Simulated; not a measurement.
## Chalcopyrite AgInS2

Calculation: LDA (PAW).

Settings: plane-wave cutoff 520 eV, 8×8×8 k mesh, Fermi–Dirac smearing 0.01 eV, no spin polarisation, scalar-relativistic PAW data made under PBE.

Cell: relaxed at this level.

For chalcopyrite AgInS2, the band gap comes out as 0.19 eV (on the SCF k mesh) and the equilibrium lattice constant a comes out as 5.727 Å. The lattice parameter c comes out as 11.244 Å and the bulk modulus comes out as 71.3 GPa.

Measured, for comparison: band gap 1.87 eV (temperature not stated, no zero-point or thermal correction, direct or pseudo-direct at Γ; as tabulated in Ghosh et al. (2024), arXiv:2401.16805).

Note: the relaxation could not lower the start's symmetry, so the cell can be a saddle point above a distorted one; the bulk modulus is −V dP/dV from two relaxed cells at ±2 % in volume.

Spin–orbit coupling is not included.

The computed numbers hold no vibrational or temperature effects.

Cost on a shared machine: around 5 core-minutes (rough).
